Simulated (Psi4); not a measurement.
**CAM-B3LYP/def2-SVP run of C5H8 (1,1-dimethylallene)**

What is the energy change on altering one bond length of C5H8 (1,1-dimethylallene) at CAM-B3LYP/def2-SVP? 

Program for the calculation: Psi4 1.11.

1 further run of the same task is left out (set aside as unsound or not needed).

**What was measured.**

From NIST CCCBDB, for the gas: dipole moment 0.55 D.

The results are compared with them further down.

**1. The molecule**

The species is C5H8 (13 atoms), meant as a singlet with charge 0. As SMILES, `C=C=C(C)C`. The coordinates come from a PBE0-D4/def2-TZVP relaxation.

Bond lengths: C1–C2 1.301 Å, C2–C3 1.304 Å, C3–C4 1.501 Å, C3–C5 1.501 Å, C1–H6 1.086 Å, C1–H7 1.086 Å, C4–H8 1.095 Å, C4–H9 1.089 Å, C4–H10 1.095 Å, C5–H11 1.095 Å, C5–H12 1.095 Å, C5–H13 1.089 Å. Some angles: C1–C2–C3 180.0°, C2–C3–C4 121.6°, C2–C3–C5 121.6°, C4–C3–C5 116.8°, C2–C1–H6 121.4°, C2–C1–H7 121.4°, C3–C4–H8 110.4°, C3–C4–H9 111.7°, C3–C4–H10 110.4°, C3–C5–H11 110.4°.

**2. The energy at CAM-B3LYP/def2-SVP**

c5h8.json

```json
{
  "schema_name": "qcschema_input",
  "schema_version": 1,
  "molecule": {
    "schema_name": "qcschema_molecule",
    "schema_version": 2,
    "symbols": ["C", "C", "C", "C", "C", "H", "H", "H", "H", "H", "H", "H", "H"],
    "geometry": [-3.44085112, 1.25698913, -2.67640021, -1.57586151, 0.57606411, -1.22548739, 0.29307762, -0.10680732, 0.22822222, 1.57051359, 1.73112141, 1.97098435, 1.27171009, -2.76941253, 0.23986294, -5.38919655, 1.14097884, -2.04109319, -3.11647963, 1.96588209, -4.57517813, 1.43093842, 1.08362565, 3.93138623, 0.73892071, 3.60973595, 1.84080112, 3.58567973, 1.87062099, 1.52198542, 1.11537305, -3.58790961, 2.13395433, 3.27674731, -2.80397562, -0.27053319, 0.2394094, -3.96691308, -1.0784667],
    "molecular_charge": 0,
    "molecular_multiplicity": 1,
    "fix_symmetry": "c1",
    "fix_com": true,
    "fix_orientation": true
  },
  "driver": "energy",
  "model": {
    "method": "cam-b3lyp",
    "basis": "def2-SVP"
  },
  "keywords": {
    "reference": "rks",
    "puream": true,
    "e_convergence": 1e-09,
    "d_convergence": 1e-08,
    "scf_type": "pk",
    "dft_radial_points": 99,
    "dft_spherical_points": 590,
    "scf_properties": ["WIBERG_LOWDIN_INDICES", "QUADRUPOLE", "LOWDIN_CHARGES"]
  }
}
```

Started as:

```
$ psi4 --qcschema c5h8.json -n 1 --memory 1600MB
```

stdout:

```text
[...]
  Running in c1 symmetry.
[...]
  Nuclear repulsion =  157.918133814414404
[...]
  Multiplicity = 1
[...]
  Nalpha       = 19
  Nbeta        = 19
[...]
    Number of basis functions: 110
[...]
   @RKS iter   1:  -194.73725245755693   -4.70429e-01   6.35228e-03 ADIIS/DIIS
[...]
   @RKS iter  12:  -195.02312958784537   -1.90425e-12   1.71356e-09 DIIS
[...]
    Orbital Energies [Eh]
    ---------------------
    Doubly Occupied:
       1A    -10.267730     2A    -10.260696     3A    -10.257200
       4A    -10.257183     5A    -10.256635     6A     -0.893031
       7A     -0.813701     8A     -0.767955     9A     -0.704538
      10A     -0.559513    11A     -0.525233    12A     -0.514137
      13A     -0.495858    14A     -0.490087    15A     -0.453632
      16A     -0.442806    17A     -0.425853    18A     -0.320976
      19A     -0.297725
[...]
  @RKS Final Energy:  -195.02312958784537
   => Energetics <=
    Nuclear Repulsion Energy =            157.9181338144144036
    One-Electron Energy =                -573.2367478563895702
    Two-Electron Energy =                 241.8149111091112218
    DFT Exchange-Correlation Energy =     -21.5194266549814515
    Empirical Dispersion Energy =           0.0000000000000000
    VV10 Nonlocal Energy =                  0.0000000000000000
    Total Energy =                       -195.0231295878453750
[...]
 Multipole Moments:
 ------------------------------------------------------------------------------------
     Multipole            Electronic (a.u.)      Nuclear  (a.u.)        Total (a.u.)
 ------------------------------------------------------------------------------------
 L = 1.  Multiply by 2.5417464519 to convert [e a0] to [Debye]
 Dipole X            :          9.5924523           -9.4070755            0.1853768
 Dipole Y            :         -3.5075359            3.4397740           -0.0677619
 Dipole Z            :          7.4581443           -7.3140527            0.1440917
 Magnitude           :                                                    0.2443740
 L = 2.  Multiply by 1.3450342976 to convert [e a0^2] to [Debye ang]
 Quadrupole XX       :       -200.0739493          177.1997187          -22.8742306
 Quadrupole XY       :         51.5593988          -51.8938425           -0.3344437
[...]
```

The result, in JSON:

```text
{
 "driver": "energy",
 "model": {
  "method": "cam-b3lyp",
  "basis": "def2-SVP"
 },
 "success": true,
 "return_result": -195.02312958784537,
 "properties": {
  "calcinfo_nbasis": 110,
  "calcinfo_nmo": 110,
  "calcinfo_nalpha": 19,
  "calcinfo_nbeta": 19,
  "calcinfo_natom": 13,
  "nuclear_repulsion_energy": 157.9181338144144,
  "return_energy": -195.02312958784537,
  "scf_one_electron_energy": -573.2367478563896,
  "scf_two_electron_energy": 241.81491110911122,
  "scf_xc_energy": -21.51942665498145,
  "scf_dipole_moment": [0.18537677988968682, -0.06776190918056946, 0.14409166768593362],
  "scf_total_energy": -195.02312958784537,
  "scf_iterations": 12
 }
}
```

It took 29 s on 1 thread of Intel Xeon 6975P-C (Granite Rapids), shared host; peak memory 0.71 GiB.

**3. The distorted shape: energy and forces at CAM-B3LYP/def2-SVP**

c5h8.in

```
memory 1.6 GB

molecule {
  0 1
  C     -2.673888     0.606116    -1.226218
  C     -1.686978     0.245786    -0.458428
  C     -0.697978    -0.115574     0.310842
  C     -0.021988     0.857016     1.233072
  C     -0.180108    -1.524564     0.317002
  H     -3.704908     0.544726    -0.890028
  H     -2.502238     0.981246    -2.231008
  H     -0.095848     0.514376     2.270472
  H     -0.462048     1.851136     1.164182
  H      1.897460     0.989890     0.805400
  H     -0.262838    -1.957694     1.319312
  H      0.880912    -1.542854     0.046912
  H     -0.726378    -2.158254    -0.380628
  units angstrom
  symmetry c1
  no_reorient
  no_com
}

set reference rks
set puream true
set e_convergence 1e-09
set d_convergence 1e-08
set scf_type pk
set dft_radial_points 99
set dft_spherical_points 590

result, w = gradient('cam-b3lyp/def2-SVP', return_wfn=True)
oeprop(w, 'WIBERG_LOWDIN_INDICES', 'LOWDIN_CHARGES', 'QUADRUPOLE')
```

Started as:

```
$ psi4 c5h8.in c5h8.out -n 1
```

c5h8.out:

```text
[...]
  Running in c1 symmetry.
[...]
  Nuclear repulsion =  155.562139068056638
[...]
  Multiplicity = 1
[...]
  Nalpha       = 19
  Nbeta        = 19
[...]
    Number of basis functions: 110
[...]
   @RKS iter   1:  -194.51605365366487   -5.19010e-01   6.80768e-03 DIIS/ADIIS
[...]
   @RKS iter  12:  -194.89974893225516   -4.35705e-11   6.84580e-09 DIIS
[...]
  @RKS Final Energy:  -194.89974893225516
   => Energetics <=
    Nuclear Repulsion Energy =            155.5621390680566378
    One-Electron Energy =                -568.1877471218584787
    Two-Electron Energy =                 239.1126367286846346
    DFT Exchange-Correlation Energy =     -21.3867776071379616
    Empirical Dispersion Energy =           0.0000000000000000
    VV10 Nonlocal Energy =                  0.0000000000000000
    Total Energy =                       -194.8997489322551644
[...]
  -Total Gradient:
     Atom            X                  Y                   Z
    ------   -----------------  -----------------  -----------------
       1        0.000392466421     0.000387205522    -0.001193949197
       2        0.005258156809    -0.006731505464     0.005521966433
       3       -0.027170939456    -0.002359233789    -0.011068269422
       4       -0.030986791843     0.006658459182     0.019256320168
       5        0.000830049298     0.000637319154    -0.000764464097
       6        0.005998805013    -0.000518068888    -0.002382487516
       7       -0.001394284691    -0.001151888124     0.006221888256
       8       -0.014971859091     0.001833634689    -0.002512781926
       9       -0.008841647128    -0.008144838754     0.003806065483
      10        0.071662191106     0.004737349913    -0.016853229610
      11        0.000191107299     0.002220239750    -0.004256804362
      12       -0.004092427020    -0.001194281614     0.001033238149
[...]
 Multipole Moments:
 ------------------------------------------------------------------------------------
     Multipole            Electronic (a.u.)      Nuclear  (a.u.)        Total (a.u.)
 ------------------------------------------------------------------------------------
 L = 1.  Multiply by 2.5417464519 to convert [e a0] to [Debye]
 Dipole X            :         68.6270542          -69.0534763           -0.4264221
 Dipole Y            :          0.5316321           -0.6892738           -0.1576417
 Dipole Z            :         -5.9202651            5.9757562            0.0554911
 Magnitude           :                                                    0.4580022
 L = 2.  Multiply by 1.3450342976 to convert [e a0^2] to [Debye ang]
 Quadrupole XX       :       -338.8940109          315.2439165          -23.6500944
 Quadrupole XY       :         45.0172647          -46.3171880           -1.2999233
[...]
```

Wall time 39 s (1 thread of Intel Xeon 6975P-C (Granite Rapids), shared host); peak memory 0.71 GiB.

**4. Results**

Level: CAM-B3LYP/def2-SVP.

| quantity | value |
| --- | --- |
| first shape: total energy | -195.02313 Eh |
| first shape: dipole moment | 0.62 D |
| first shape: HOMO energy | -8.10 eV |
| first shape: LUMO energy | 2.07 eV |
| first shape: HOMO–LUMO gap | 10.17 eV |
| distorted shape: total energy | -194.89975 Eh |
| distorted shape: dipole moment | 1.16 D |
| distorted shape: HOMO energy | -8.03 eV |
| distorted shape: LUMO energy | -0.62 eV |
| distorted shape: HOMO–LUMO gap | 7.41 eV |
| distorted shape: largest force on an atom | 3.793 eV/Å |
| energy change with the C4–H10 bond stretched from 1.095 to 1.971 Å | 3.357 eV |

What this shows: With the C4–H10 bond stretched from 1.095 to 1.971 Å the energy rises by 3.36 eV (77 kcal/mol). The first shape isn't relaxed at this level, so the change isn't measured from a minimum. A restricted reference can't describe the breaking bond well at this length. Experiment gives 0.55 D for the dipole moment (NIST CCCBDB), so the computed value is 0.07 D (13 %) too high.
